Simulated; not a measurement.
**Property card for Ga$_{2}$O$_{3}$**

Ga2O3:
```
Ga2O3
1.0
    6.12678     1.51960     0.00000
   -6.12678     1.51960     0.00000
   -1.38654     0.00000     5.64012
Ga O
4 6
Direct
  0.34127   0.65873   0.68565
  0.65873   0.34127   0.31435
  0.90950   0.09050   0.20526
  0.09050   0.90950   0.79474
  0.50373   0.49627   0.74376
  0.49627   0.50373   0.25624
  0.82665   0.17335   0.43644
  0.17335   0.82665   0.56356
  0.16417   0.83583   0.10908
  0.83583   0.16417   0.89092
```

Space group C2/m (No. 12); conventional cell a = 12.2536 Å, b = 3.0392 Å, c = 5.8080 Å, α = 90.00°, β = 103.81°, γ = 90.00°.

Method: plane-wave PAW r²SCAN. The cell and atoms are relaxed at this level. Other levels are named where they apply.

### Cell and energy

Volume per atom: 10.50 Å³
Density: 5.93 g/cm³
Formation energy from the elements (no fitted shifts): -2.06 eV/atom

### Electronic structure

Band gap: 3.03 eV (indirect)
Valence-band maximum: on the M2–D line, 19 % of the way from M2 (k = 0.448, 0.458, -0.500 in fractions of the reciprocal vectors)
Conduction-band minimum: at Γ
Smallest direct gap on the standard path: 3.06 eV

Measured values beside these (the calculation is for a static lattice, so differences also hold thermal and zero-point effects unless the basis says static lattice):

| quantity | measured | r²SCAN | basis and source |
|---|---|---|---|
| gap (eV) | 4.85 | 3.03 (no spin–orbit coupling) | ARPES, indirect, as cited; room temperature; as given in Kelsey A. Mengle, Guangsha Shi, Dylan Bayerl et al., Applied Physics Letters (2016), arXiv:1902.02681 |

Symmetry was held in the r²SCAN relaxation. The references are the lowest solids computed at this level, not always the standard phases (solids in place of the gases). Spin–orbit coupling is left out wherever it is not named.

Potentials: the earlier of the program's two PAW sets. The files were generated under PBE; for other functionals the program regenerates the frozen cores, and for LDA and PBEsol the local potential too.
